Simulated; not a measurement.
Rock-salt CsF, treated with LDA (plane waves, PAW).

Run with plane-wave cutoff 520 eV, 10×10×10 k mesh, Fermi–Dirac smearing 0.01 eV, scalar-relativistic PAW data made under PBE.

Properties against volume:

```
V (Å³/atom)  P (GPa)  direct gap at Γ (eV)  smallest gap on the k mesh (eV)
-----------  -------  --------------------  -------------------------------
23.064          2.46                 6.365                            5.256
23.555          1.53                 6.242                            5.310
24.046          0.72                 6.124                            5.359
24.536          0.00                 6.010                            5.404
25.027         -0.64                 5.902                            5.386
25.518         -1.20                 5.797                            5.315
26.009         -1.69                 5.697                            5.247
```

The fundamental gap (5.40 eV at the equilibrium volume, with added k points) lies elsewhere than Γ–Γ.

Measured, for comparison: band gap 9.9 eV (temperature not stated, no zero-point or thermal correction, sources range from 9.90 to 10.00; as tabulated in Aguado et al. (1998), arXiv:cond-mat/9809176).

Spin–orbit coupling is not included.

The program is a first-principles code.
